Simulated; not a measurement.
## Property card for YN

YN:
```yaml
crystal:
  lattice:
    - [0.00000, 2.45318, 2.45318]
    - [2.45318, 0.00000, 2.45318]
    - [2.45318, 2.45318, 0.00000]
  atoms:
    - { symbol: Y, position: [0.00000, 0.00000, 0.00000] }
    - { symbol: N, position: [0.50000, 0.50000, 0.50000] }
```

Space group Fm-3m (No. 225), rock salt; conventional cell a = b = c = 4.906 Å, α = β = γ = 90.00°.

Method: PBE (plane waves, PAW). Geometry: relaxed at this level of theory. Other levels are named where they apply.

Cell and energy:

* **Volume per atom**: 14.76 Å³
* **Density**: 5.79 g/cm³
* **Formation energy from the elements (no fitted shifts)**: -1.69 eV/atom

Electronic structure:

- Band gap = 0.21 eV (indirect)
- Valence-band maximum = at Γ
- Conduction-band minimum = at X (3 equivalent valleys)
- Smallest direct gap on the standard path = 0.60 eV
- Electron effective mass = 0.11, 0.11, 1.3 mₑ (principal values)
- Electron effective mass with spin–orbit coupling = 0.11, 0.11, 1.3 mₑ (principal values)
- Hole effective mass, band 1 of 3 at the edge = 1.0 along [100], 1.0 along [110], 0.49 along [111] (mₑ)
- Hole effective mass, band 2 of 3 at the edge = 1.0 along [100], 0.39 along [110], 0.49 along [111] (mₑ)
- Hole effective mass, band 3 of 3 at the edge = 0.17 along [100], 0.22 along [110], 0.25 along [111] (mₑ)
- Hole effective mass with spin–orbit coupling, band 1 of 2 at the edge = 1.0 along [100], 0.60 along [110], 0.48 along [111] (mₑ)
- Hole effective mass with spin–orbit coupling, band 2 of 2 at the edge = 0.23 along [100], 0.27 along [110], 0.30 along [111] (mₑ)
- Gap with spin–orbit coupling = 0.19 eV

Mechanics:

- Bulk modulus (Birch–Murnaghan fit): 1590 kbar
- Pressure derivative B′: 4.2

Measured values beside these (the calculation is for a static lattice, so differences also hold thermal and zero-point effects unless the basis says static lattice):

```tsv
quantity	measured	PBE	basis and source
a (Å)	4.877	4.906	temperature not stated; as given in G. Soto, M.G. Moreno-Armenta, A. Reyes-Serrato, Computational Materials Science (2007), arXiv:cond-mat/0703568
ΔH_f (eV/atom)	-1.55	-1.69	room temperature; 298 K; as given in Rico Friedrich, Stefano Curtarolo, The Journal of Chemical Physics (2024), arXiv:2310.18187
```

The cell was relaxed with PBE under the symmetry of its start. The run is not spin-polarised. The references are the lowest solids computed at this level, not always the standard phases (solids in place of the gases). Scalar-relativistic: spin–orbit coupling is off unless named, which matters more the heavier the elements.

Potentials: the earlier of the program's two PAW sets.
